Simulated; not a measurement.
Rock-salt CsF was calculated with PBE (plane waves, PAW).

Settings: plane-wave cutoff 520 eV, 10×10×10 k mesh, Fermi–Dirac smearing 0.01 eV, scalar-relativistic PAW data made under PBE.

Response to compression and expansion:

```
V (Å³/atom)  P (GPa)  direct gap at Γ (eV)  smallest gap on the k mesh (eV)
-----------  -------  --------------------  -------------------------------
26.901          1.51                 5.874                            5.501
27.474          0.95                 5.767                            5.425
28.046          0.45                 5.664                            5.352
28.619          0.00                 5.566                            5.280
29.191         -0.39                 5.471                            5.211
29.763         -0.74                 5.381                            5.144
30.336         -1.04                 5.294                            5.079
```

The fundamental gap (5.28 eV at the equilibrium volume, with added k points) lies elsewhere than Γ–Γ.

Measured, for comparison: band gap 9.9 eV (temperature not stated, not corrected to a static lattice, sources range from 9.90 to 10.00; as tabulated in Aguado et al. (1998), arXiv:cond-mat/9809176).

Spin–orbit coupling is not included.

The program is a quantum-chemistry and plane-wave code.
